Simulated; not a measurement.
# CHOSi+ (triplet): one geometry, many settings, part 2 of 2

Gaussian basis; the settings change from run to run.

### Step 6. MP2 on UHF/cc-pVDZ

Input file in.yaml:

```yaml
crystal:
  periodic: [false, false, false]
  atoms:
    - {symbol: O, position_ang: [0.000000, -0.313583, 1.598105]}
    - {symbol: C, position_ang: [0.000000, 0.436706, 0.668068]}
    - {symbol: Si, position_ang: [0.000000, -0.063363, -1.223700]}
    - {symbol: H, position_ang: [0.000000, 1.539364, 0.769440]}
basis:
  gaussian: {orbitals: cc-pVDZ}
total_charge: 1
magnetization: {spin_polarized: true, initial_magnetization: 2}
correlation: {method: mp2, electrons: outside_noble_gas}
output: {forces: true}
```

On the command line:

```console
$ dft run in.yaml --threads 1 --pin off --events-out ev --progress --plain --max-ram 2393MiB
```

Output, cut to the lines that bear on the results:

```text
Functional definition: HF
  name "HF"
  cite "Fock, Z. Phys. 61, 126 (1930) doi:10.1007/BF01340294"
  parent pbe
[...]
488 factors; integrals over basis functions are off by at most 1.3e-3 eV
[...]
mean field -10935.32792818 eV, -401.8658891292 hartree, gradient 2.9e-6 eV, S^2 2.057296; 10 other end points of the search recorded, 0 dependent functions left out
7 core orbitals not correlated: weight in the atoms' cores, before any rotation towards them, 1.000 or more for the frozen orbitals, at most 0.000 for the correlated occupied ones
reference -10935.32792818 eV, -401.8658891292 hartree; 8, 6 occupied and 36, 38 virtual orbitals, 488 factors
second order -8.99716857 eV of doubles, -0.00000000 eV of singles
[...]
Total energy: -10944.32509675 eV, -402.1965289755 hartree
Atom 0 at     0.000000    -0.313583     1.598105 Å, force    -0.000000     1.171454    -1.992070 eV/Å
Atom 1 at     0.000000     0.436706     0.668068 Å, force     0.000000    -1.592835     3.335441 eV/Å
Atom 2 at     0.000000    -0.063363    -1.223700 Å, force    -0.000000    -0.356745    -1.141745 eV/Å
Atom 3 at     0.000000     1.539364     0.769440 Å, force    -0.000000     0.778126    -0.201626 eV/Å
Dipole moment:     0.000000     0.341914    -0.585455 e Å
```

It took 2.4 s on 1 thread of Arm Neoverse V1, shared host.

From the report: ⟨S²⟩ of the determinant 2.057 (pure triplet: 2.00).

### Step 7. CCSD(T) on UHF/6-31G*

in.yaml: that of step 6 with these lines changed.

```diff
@@ -8,6 +8,5 @@
 basis:
-  gaussian: {orbitals: cc-pVDZ}
+  gaussian: {orbitals: "6-31G*", point_charges: [{charge: -1.00, position_ang: [3.083, 0.094, 0.770]}]}
 total_charge: 1
 magnetization: {spin_polarized: true, initial_magnetization: 2}
-correlation: {method: mp2, electrons: outside_noble_gas}
-output: {forces: true}
+correlation: {method: ccsd_t, electrons: outside_noble_gas}
```

Launched as before.

Output, cut to the lines that bear on the results:

```text
Functional definition: HF
  name "HF"
  cite "Fock, Z. Phys. 61, 126 (1930) doi:10.1007/BF01340294"
  parent pbe
[...]
469 factors; integrals over basis functions are off by at most 9.4e-4 eV
[...]
mean field -10938.82218918 eV, -401.9943008523 hartree, gradient 3.0e-6 eV, S^2 2.056006; 12 other end points of the search recorded, 0 dependent functions left out
determinant -10938.82218918 eV, -401.9943008523 hartree, with singles and doubles -10948.59456032 eV, -402.3534288679 hartree
determinant -10938.52771111 eV, -401.9834789828 hartree, with singles and doubles -10948.37247812 eV, -402.3452674975 hartree
determinant -10935.81975646 eV, -401.8839634850 hartree, with singles and doubles -10945.61533003 eV, -402.2439441741 hartree
determinant -10935.71781404 eV, -401.8802171701 hartree, with singles and doubles -10944.46941581 eV, -402.2018326032 hartree
determinant -10938.82218918 eV, -401.9943008523 hartree, with singles and doubles -10948.60808862 eV, -402.3539260237 hartree
determinant -10938.52771111 eV, -401.9834789828 hartree, with singles and doubles -10948.38073421 eV, -402.3455709031 hartree
7 core orbitals not correlated: weight in the atoms' cores, before any rotation towards them, 1.000 or more for the frozen orbitals, at most 0.000 for the correlated occupied ones
reference -10938.82218918 eV, -401.9943008523 hartree; 8, 6 occupied and 36, 38 virtual orbitals, 469 factors
second order -8.61861176 eV of doubles, -0.00000000 eV of singles
cycle   1  -9.78589526 eV  change    4.2e-6 eV  update   2.9e-6
perturbative correction -0.38456426 eV, -0.0141324757 hartree
Total energy: -10948.99264869 eV, -402.3680583457 hartree
```

Wall time 10 s (1 thread of Arm Neoverse V1, shared host).

From the report: ⟨S²⟩ of the determinant 2.056 (pure triplet: 2.00); correlation -10.1705 eV; T1 0.052; largest double amplitude 0.06.

### Step 8. CCSD(T) on UHF/6-31G

in.yaml: that of step 7 with these lines changed.

```diff
@@ -8,3 +8,3 @@
 basis:
-  gaussian: {orbitals: "6-31G*", point_charges: [{charge: -1.00, position_ang: [3.083, 0.094, 0.770]}]}
+  gaussian: {orbitals: 6-31G}
 total_charge: 1
```

The command is unchanged.

Output, cut to the lines that bear on the results:

```text
Functional definition: HF
  name "HF"
  cite "Fock, Z. Phys. 61, 126 (1930) doi:10.1007/BF01340294"
  parent pbe
[...]
374 factors; integrals over basis functions are off by at most 2.6e-4 eV
[...]
mean field -10932.57314220 eV, -401.7646526116 hartree, gradient 3.6e-6 eV, S^2 2.067705; 11 other end points of the search recorded, 0 dependent functions left out
determinant -10932.57314220 eV, -401.7646526116 hartree, with singles and doubles -10939.41616091 eV, -402.0161289109 hartree
determinant -10931.97625065 eV, -401.7427172518 hartree, with singles and doubles -10938.96164864 eV, -401.9994258930 hartree
determinant -10929.70306043 eV, -401.6591790521 hartree, with singles and doubles -10936.52675948 eV, -401.9099453669 hartree
determinant -10929.19566673 eV, -401.6405326773 hartree, with singles and doubles -10934.88755522 eV, -401.8497057212 hartree
determinant -10932.57314220 eV, -401.7646526116 hartree, with singles and doubles -10939.43104147 eV, -402.0166757615 hartree
determinant -10931.97625065 eV, -401.7427172518 hartree, with singles and doubles -10938.96600784 eV, -401.9995860907 hartree
7 core orbitals not correlated: weight in the atoms' cores, before any rotation towards them, 1.000 or more for the frozen orbitals, at most 0.000 for the correlated occupied ones
reference -10932.57314220 eV, -401.7646526116 hartree; 8, 6 occupied and 18, 20 virtual orbitals, 374 factors
second order -5.90509279 eV of doubles, -0.00000000 eV of singles
cycle   1  -6.85789698 eV  change    2.3e-6 eV  update   2.3e-6
perturbative correction -0.24317611 eV, -0.0089365570 hartree
Total energy: -10939.67421528 eV, -402.0256122341 hartree
```

Wall time 3.7 s (1 thread of Arm Neoverse V1, shared host).

From the report: ⟨S²⟩ of the determinant 2.068 (pure triplet: 2.00); correlation -7.1011 eV; T1 0.055; largest double amplitude 0.08.

### Step 9. CCSD(T) on ROHF/cc-pVDZ

in.yaml: that of step 8 with these lines changed.

```diff
@@ -8,5 +8,6 @@
 basis:
-  gaussian: {orbitals: 6-31G}
+  gaussian: {orbitals: cc-pVDZ}
 total_charge: 1
-magnetization: {spin_polarized: true, initial_magnetization: 2}
+magnetization: {spin_polarized: false, initial_magnetization: 2}
 correlation: {method: ccsd_t, electrons: outside_noble_gas}
+scf: {lower_state_search: off}
```

Launched as before.

Output, cut to the lines that bear on the results:

```text
Functional definition: HF
  name "HF"
  cite "Fock, Z. Phys. 61, 126 (1930) doi:10.1007/BF01340294"
  parent pbe
[...]
488 factors; integrals over basis functions are off by at most 1.3e-3 eV
[...]
mean field -10934.97389576 eV, -401.8528786778 hartree, gradient 2.0e-6 eV, S^2 2.000000; 0 other end points of the search recorded, 0 dependent functions left out
7 core orbitals not correlated: weight in the atoms' cores, before any rotation towards them, 1.000 or more for the frozen orbitals, at most 0.000 for the correlated occupied ones
reference -10934.97389576 eV, -401.8528786778 hartree; 8, 6 occupied and 36, 38 virtual orbitals, 488 factors
second order -9.18398710 eV of doubles, -0.18460358 eV of singles
cycle   1  -9.73082020 eV  change   -3.6e-1 eV  update   1.3e-1
[...]
cycle  16  -10.50526621 eV  change    3.1e-7 eV  update   5.4e-6
perturbative correction -0.42141904 eV, -0.0154868640 hartree
Total energy: -10945.90058101 eV, -402.2544269542 hartree
Checks for a lower state left out: stability, starts, cluster_reference, orbital_swaps, neighbouring_geometries, increment
```

It took 1.5 s on 1 thread of Arm Neoverse V1, shared host.

From the report: correlation -10.9267 eV; T1 0.059; largest double amplitude 0.07.

### Step 10. NEVPT2(4,5)/STO-3G

in.yaml: that of step 9 with these lines changed.

```diff
@@ -8,6 +8,7 @@
 basis:
-  gaussian: {orbitals: cc-pVDZ}
+  gaussian: {orbitals: STO-3G}
 total_charge: 1
 magnetization: {spin_polarized: false, initial_magnetization: 2}
-correlation: {method: ccsd_t, electrons: outside_noble_gas}
-scf: {lower_state_search: off}
+correlation: {method: sc_nevpt2, electrons: valence, active_space: {window: {electrons: 4, orbitals: 5}, states: [{multiplicity: 3, weights: [0.5, 1, 1]}]}}
+accuracy: high
+output: {forces: true}
```

Same command.

Output, cut to the lines that bear on the results:

```text
Functional definition: HF
  name "HF"
  cite "Fock, Z. Phys. 61, 126 (1930) doi:10.1007/BF01340294"
  parent pbe
[...]
350 factors; integrals over basis functions are off by at most 3.0e-8 eV
[...]
mean field -10806.24846509 eV, -397.1223063538 hartree, gradient 1.8e-8 eV, S^2 2.000000; 9 other end points of the search recorded, 0 dependent functions left out
reference -10806.24846509 eV, -397.1223063538 hartree; 15, 13 occupied and 5, 7 virtual orbitals, 350 factors
state -10806.78605432 eV, -397.1420623935 hartree
state -10806.22590571 eV, -397.1214773117 hartree
state -10804.04613677 eV, -397.0413722807 hartree
state -10806.78605432 eV, -397.1420623935 hartree; corrected -10809.93590467 eV, -397.2578172590 hartree
state -10806.22590571 eV, -397.1214773117 hartree; corrected -10809.40402201 eV, -397.2382709318 hartree
[...]
state -10806.00480198 eV, -397.1133518995 hartree; corrected -10809.13850382 eV, -397.2285133180 hartree
state -10804.21979832 eV, -397.0477542251 hartree; corrected -10807.40220912 eV, -397.1647056648 hartree
state -10806.78605432 eV, -397.1420623935 hartree; corrected -10809.93590467 eV, -397.2578172590 hartree
state -10806.22590571 eV, -397.1214773117 hartree; corrected -10809.40402201 eV, -397.2382709318 hartree
state -10804.04613677 eV, -397.0413722807 hartree; corrected -10807.19633036 eV, -397.1571397598 hartree
[...]
Total energy: -10808.62732188 eV, -397.2097277285 hartree
Atom 0 at     0.000000    -0.313583     1.598105 Å, force    -0.000000    -1.366245     0.970086 eV/Å
Atom 1 at     0.000000     0.436706     0.668068 Å, force    -0.000000     0.832134     0.473780 eV/Å
Atom 2 at     0.000000    -0.063363    -1.223700 Å, force    -0.000000    -0.493272    -1.301894 eV/Å
Atom 3 at     0.000000     1.539364     0.769440 Å, force     0.000000     1.027384    -0.141971 eV/Å
Dipole moment:    -0.000000     0.248337    -0.399193 e Å
```

Run time: 1.5 s. Hardware: 1 thread of Arm Neoverse V1, shared host.

From the report: 48 determinants; active occupations (of the averaged states) 1.70, 0.87, 0.81, 0.62, 0.01.

### Step 11. All runs side by side

Where basis and cores are those of an earlier UCCSDT(Q)/cc-pVDZ run (-10946.0063 eV), and the state is the same kind, the miss against it is given.

```
                                                      level         correlated  functions  energy (eV)  from UCCSDT(Q) (meV)    time
                                        MP2 on ROHF/cc-pVDZ  outside noble gas         51  -10944.3425                1663.8  0.33 s
                                                HF/def2-SVP                            51  -10929.9597                         2.4 s
                                     BCCD(T) on UHF/cc-pVDZ  outside noble gas         51  -10945.9138                  92.5   2.1 s
MRCISD+Q(relaxed)(4,4)/6-31G (excited root 1 of an average)  outside noble gas         33  -10938.9367                           3 s
                                         MP2 on UHF/cc-pVDZ  outside noble gas         51  -10944.3251                1681.2   2.4 s
              CCSD(T) on UHF/6-31G* (beside a point charge)  outside noble gas         51  -10948.9926                          10 s
                                       CCSD(T) on UHF/6-31G  outside noble gas         33  -10939.6742                         3.7 s
                                    CCSD(T) on ROHF/cc-pVDZ  outside noble gas         51  -10945.9006                 105.7   1.5 s
                NEVPT2(4,5)/STO-3G (mean of several states)            valence         20  -10808.6273                         1.5 s
```

### Step 12. Results

The summary covers parts 1 to 2.

```
quantity                                                value
    runs                                                    9
quickest                          MP2 on ROHF/cc-pVDZ, 0.33 s
 slowest  CCSD(T) on UHF/6-31G* (beside a point charge), 10 s
```

**Reading.** Total energies in different bases, with other cores or another treatment of relativity can't be set against each other. CCSD(T) on UHF/6-31G* (beside a point charge) took 30 times as long as MP2 on ROHF/cc-pVDZ; the jobs differ in more than the method. Among the correlated runs with a miss given, it spans +92 to +1681 meV.
